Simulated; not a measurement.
**BNHO (sextet): one geometry, many settings**

Aim: run BNHO (sextet) at one geometry under a spread of methods and options, and see what each costs and gives.

The runs use an electronic-structure code, Gaussian basis; the settings change from run to run.

31 further runs of the same task are left out: 6 for a known fault of the program, 12 that didn't finish, 13 set aside as unsound or not needed. Runs told in other sessions of the task aren't counted.

## Step 1: The geometry

The geometry is a PBE0/def2-TZVP stationary point (not a proven minimum) of the parent state, kept for this charge and spin.

4 atoms, charge 0, spin multiplicity 6.

Atoms are counted from 1 here; the program's logs count them from 0.

Bond lengths: B1–O2 1.297 Å, B1–N3 1.456 Å, N3–H4 1.024 Å. Angles: O2–B1–N3 104.2°, B1–N3–H4 125.7°.

## Step 2: HF (UHF)/cc-pVDZ

File in.yaml:

```yaml
crystal:
  periodic: [false, false, false]
  atoms:
    - {symbol: B, position_ang: [0.000000, -0.641441, 0.112037]}
    - {symbol: O, position_ang: [0.000000, 0.293033, 1.012076]}
    - {symbol: N, position_ang: [0.000000, 0.081208, -1.152009]}
    - {symbol: H, position_ang: [0.000000, 1.100079, -1.258002]}
basis:
  gaussian: {orbitals: cc-pVDZ}
magnetization: {spin_polarized: true, initial_magnetization: 5}
hamiltonian: {xc: hf}
scf: {lower_state_search: light}
output: {orbitals: {seedname: orbitals}}
```

Launch:

```bash
dft run in.yaml --threads 1 --pin off --events-out ev --progress --plain --max-ram 2393MiB
```

Output:

```text
Functional definition: HF
  name "HF"
  cite "Fock, Z. Phys. 61, 126 (1930) doi:10.1007/BF01340294"
  parent pbe
  exchange = exact_x
  correlation = 0
442 factors; integrals over basis functions are off by at most 1.4e-3 eV
mean field evaluation 1: about -4195.6917 eV, gradient 1.5e1 eV
mean field evaluation 2: about -4195.9322 eV, gradient 1.5e1 eV
mean field evaluation 4: about -4198.0995 eV, gradient 2.4e0 eV
mean field evaluation 8: about -4198.2733 eV, gradient 5.3e-1 eV
mean field evaluation 16: about -4198.2818 eV, gradient 3.7e-5 eV
mean field evaluation 32: about -4198.1793 eV, gradient 3.1e-1 eV
mean field evaluation 64: about -4190.5637 eV, gradient 2.3e1 eV
mean field evaluation 96: about -4198.1809 eV, gradient 8.0e-1 eV
mean field evaluation 128: about -4197.8349 eV, gradient 2.4e0 eV
mean field -4198.28180043 eV, -154.2840104681 hartree, gradient 8.4e-6 eV, S^2 8.771756; 3 other end points of the search recorded, 0 dependent functions left out
reference -4198.28180043 eV, -154.2840104681 hartree; 13, 8 occupied and 34, 39 virtual orbitals, 442 factors
Total energy: -4198.28180043 eV, -154.2840104681 hartree
```

It took 0.69 s on 1 thread of Arm Neoverse V1, shared host.

From the report: ⟨S²⟩ of the determinant 8.772 (pure sextet: 8.75).

## Step 3: HF (UHF)/6-31G

in.yaml: that of step 2 with these lines changed.

```diff
@@ -8,3 +8,3 @@
 basis:
-  gaussian: {orbitals: cc-pVDZ}
+  gaussian: {orbitals: 6-31G}
 magnetization: {spin_polarized: true, initial_magnetization: 5}
```

Same command.

Output:

```text
Functional definition: HF
  name "HF"
  cite "Fock, Z. Phys. 61, 126 (1930) doi:10.1007/BF01340294"
  parent pbe
  exchange = exact_x
  correlation = 0
365 factors; integrals over basis functions are off by at most 2.7e-4 eV
mean field evaluation 1: about -4194.1222 eV, gradient 1.3e1 eV
mean field evaluation 2: about -4194.1368 eV, gradient 1.3e1 eV
mean field evaluation 4: about -4196.1446 eV, gradient 2.3e0 eV
mean field evaluation 8: about -4196.3182 eV, gradient 1.3e-1 eV
mean field evaluation 16: about -4196.3185 eV, gradient 5.9e-6 eV
mean field evaluation 32: about -4196.1400 eV, gradient 1.2e-1 eV
mean field evaluation 64: about -4188.9538 eV, gradient 2.0e1 eV
mean field evaluation 96: about -4196.1372 eV, gradient 2.6e-1 eV
mean field -4196.31853729 eV, -154.2118618785 hartree, gradient 5.8e-6 eV, S^2 8.766831; 3 other end points of the search recorded, 0 dependent functions left out
reference -4196.31853729 eV, -154.2118618785 hartree; 13, 8 occupied and 16, 21 virtual orbitals, 365 factors
Total energy: -4196.31853729 eV, -154.2118618785 hartree
```

It took 0.33 s on 1 thread of Arm Neoverse V1, shared host.

From the report: ⟨S²⟩ of the determinant 8.767 (pure sextet: 8.75).

## Step 4: NEVPT2(7,9)/STO-3G

File in.yaml:

```yaml
crystal:
  periodic: [false, false, false]
  atoms:
    - {symbol: B, position_ang: [0.000000, -0.641441, 0.112037]}
    - {symbol: O, position_ang: [0.000000, 0.293033, 1.012076]}
    - {symbol: N, position_ang: [0.000000, 0.081208, -1.152009]}
    - {symbol: H, position_ang: [0.000000, 1.100079, -1.258002]}
basis:
  gaussian: {orbitals: STO-3G}
magnetization: {spin_polarized: false, initial_magnetization: 5}
correlation: {method: sc_nevpt2, electrons: outside_noble_gas, active_space: {window: {electrons: 7, orbitals: 9}}}
accuracy: high
```

The command is unchanged.

Output, shortened:

```text
Functional definition: HF
  name "HF"
  cite "Fock, Z. Phys. 61, 126 (1930) doi:10.1007/BF01340294"
  parent pbe
[...]
275 factors; integrals over basis functions are off by at most 2.9e-8 eV
[...]
mean field -4141.74462380 eV, -152.2063075491 hartree, gradient 1.3e-8 eV, S^2 8.750000; 8 other end points of the search recorded, 0 dependent functions left out
reference -4141.74462380 eV, -152.2063075491 hartree; 13, 8 occupied and 3, 8 virtual orbitals, 275 factors
state -4142.34506334 eV, -152.2283732953 hartree
state -4142.34506334 eV, -152.2283732953 hartree; corrected -4143.27556170 eV, -152.2625684794 hartree
state -4142.18540771 eV, -152.2225060592 hartree
state -4142.18540771 eV, -152.2225060592 hartree; corrected -4143.27891450 eV, -152.2626916925 hartree
state -4142.18540771 eV, -152.2225060592 hartree; corrected -4143.27891450 eV, -152.2626916925 hartree
the orbitals are reached from a further start. From the first start the search ends at -4142.34503221 eV, -152.2283721514 hartree
WARN: the results are in doubt because another end's mean lies 0.160 eV lower, and its corrected mean 0.003 eV higher
Total energy: -4143.27891450 eV, -152.2626916925 hartree
In doubt: another end's mean lies 0.160 eV lower, and its corrected mean 0.003 eV higher
```

Wall time 3.5 s (1 thread of Arm Neoverse V1, shared host).

From the report: 366 determinants; active occupations 1.98, 1.00, 1.00, 1.00, 1.00, 1.00, 0.01, 0.00, 0.00. The program marks this result as in doubt; its last lines say why.

## Step 5: CCSD/cc-pVDZ

in.yaml: that of step 4 with these lines changed.

```diff
@@ -8,5 +8,6 @@
 basis:
-  gaussian: {orbitals: STO-3G}
+  gaussian: {orbitals: cc-pVDZ}
 magnetization: {spin_polarized: false, initial_magnetization: 5}
-correlation: {method: sc_nevpt2, electrons: outside_noble_gas, active_space: {window: {electrons: 7, orbitals: 9}}}
-accuracy: high
+hamiltonian: {xc: {name: PBE}}
+correlation: {method: ccsd, electrons: valence}
+scf: {omitted_lower_state_checks: [cluster_reference]}
```

Same command.

Output, shortened:

```text
Functional definition: PBE
  name "PBE"
  cite "Perdew, Burke & Ernzerhof, Phys. Rev. Lett. 77, 3865 (1996) doi:10.1103/PhysRevLett.77.3865"
  parent pbe
[...]
442 factors; integrals over basis functions are off by at most 1.4e-3 eV
[...]
mean field -4213.11603950 eV, -154.8291586991 hartree, gradient 1.3e-6 eV, S^2 8.750000; 13 other end points of the search recorded, 0 dependent functions left out
3 core orbitals not correlated: weight in the atoms' cores, before any rotation towards them, 1.000 or more for the frozen orbitals, at most 0.000 for the correlated occupied ones
reference -4197.01304695 eV, -154.2373846377 hartree; 10, 5 occupied and 34, 39 virtual orbitals, 442 factors
second order -8.74563560 eV of doubles, -0.71073769 eV of singles
cycle   1  -9.61561531 eV  change   -6.9e-1 eV  update   6.0e-2
[...]
cycle  13  -9.96993121 eV  change    4.3e-6 eV  update   7.1e-6
WARN: these amplitudes may be one of several solutions (largest doubles amplitude 0.04, level shift 2.62 eV)
Total energy: -4206.98297816 eV, -154.6037728518 hartree
Checks for a lower state left out: cluster_reference
```

Run time: 8.5 s. Hardware: 1 thread of Arm Neoverse V1, shared host.

From the report: correlation -9.9699 eV; T1 0.030; largest double amplitude 0.04. The orbitals are Kohn-Sham ones, so correlation energy and T1 don't compare with those on Hartree-Fock orbitals. The report flags that the cluster equations may have other roots.

## Step 6: CCSD(T)/cc-pVDZ

in.yaml: that of step 5 with these lines changed.

```diff
@@ -10,4 +10,5 @@
 magnetization: {spin_polarized: false, initial_magnetization: 5}
-hamiltonian: {xc: {name: PBE}}
-correlation: {method: ccsd, electrons: valence}
-scf: {omitted_lower_state_checks: [cluster_reference]}
+hamiltonian: {xc: {name: r2SCAN}}
+correlation: {method: ccsd_t, electrons: valence, diis_vectors: 4}
+scf: {lower_state_search: light}
+output: {forces: true}
```

The command is unchanged.

Output, shortened:

```text
Functional definition: r2SCAN
  name "r2SCAN"
  cite "Furness, Kaplan, Ning, Perdew & Sun, J. Phys. Chem. Lett. 11, 8208 (2020) doi:10.1021/acs.jpclett.0c02405"
  cite "Furness, Kaplan, Ning, Perdew & Sun, J. Phys. Chem. Lett. 11, 9248 (2020) doi:10.1021/acs.jpclett.0c03077"
  parent r2scan
[...]
442 factors; integrals over basis functions are off by at most 1.4e-3 eV
[...]
mean field -4216.23409864 eV, -154.9437452587 hartree, gradient 5.6e-6 eV, S^2 8.750000; 3 other end points of the search recorded, 0 dependent functions left out
[...]
3 core orbitals not correlated: weight in the atoms' cores, before any rotation towards them, 1.000 or more for the frozen orbitals, at most 0.000 for the correlated occupied ones
reference -4197.21956291 eV, -154.2449739592 hartree; 10, 5 occupied and 34, 39 virtual orbitals, 442 factors
second order -8.64060750 eV of doubles, -0.60137203 eV of singles
cycle   1  -9.46194473 eV  change   -5.7e-1 eV  update   6.3e-2
[...]
cycle  19  -9.79339765 eV  change    1.2e-7 eV  update   1.5e-7
perturbative correction -0.23088517 eV, -0.0084848733 hartree
WARN: these amplitudes may be one of several solutions (largest doubles amplitude 0.04, level shift 1.78 eV)
[...]
Total energy: -4207.24384573 eV, -154.6133595581 hartree
Atom 0 at     0.000000    -0.641441     0.112037 Å, force    -0.000000   -10.329934    -1.900823 eV/Å
Atom 1 at     0.000000     0.293033     1.012076 Å, force    -0.000000     7.141711     7.029648 eV/Å
Atom 2 at     0.000000     0.081208    -1.152009 Å, force    -0.000000     2.540596    -4.605140 eV/Å
Atom 3 at     0.000000     1.100079    -1.258002 Å, force     0.000000     0.647627    -0.523686 eV/Å
Dipole moment:     0.000000     0.646088    -0.516765 e Å
```

It took 13 s on 1 thread of Arm Neoverse V1, shared host.

From the report: correlation -10.0243 eV; T1 0.025; largest double amplitude 0.04. The orbitals are Kohn-Sham ones, so correlation energy and T1 don't compare with those on Hartree-Fock orbitals. The report flags that the cluster equations may have other roots.

## Step 7: The runs in one table

Where basis and cores are those of an earlier UCCSDT(Q)/cc-pVDZ run (-4207.3315 eV), and the records show the same count of frozen orbitals and kind of state, the miss against it is given; a blank cell means that this couldn't be shown. † marks a result that the program doubts.

```tsv
level	correlated	functions	energy (eV)	from UCCSDT(Q) (meV)	time
HF (UHF)/cc-pVDZ		47	-4198.2818	9049.7	0.69 s
HF (UHF)/6-31G		29	-4196.3185		0.33 s
NEVPT2(7,9)/STO-3G †	outside noble gas	16	-4143.2789		3.5 s
CCSD/cc-pVDZ (on PBE orbitals) †	valence	47	-4206.9830	348.5	8.5 s
CCSD(T)/cc-pVDZ (on r2SCAN orbitals) †	valence	47	-4207.2438	87.6	13 s
```

## Step 8: Summary of results

```
quantity                                         value
    runs                                             5
quickest                        HF (UHF)/6-31G, 0.33 s
 slowest  CCSD(T)/cc-pVDZ (on r2SCAN orbitals) †, 13 s
```

In words: Total energies in different bases, with other cores or another treatment of relativity can't be set against each other. CCSD(T)/cc-pVDZ (on r2SCAN orbitals) † took 39 times as long as HF (UHF)/6-31G; the jobs differ in more than the method. Among the correlated runs with a miss given, it spans +88 to +348 meV. Hartree-Fock, CASSCF and CASCI lack dynamic correlation by design. Cores frozen from Kohn-Sham orbitals shift the total energy.
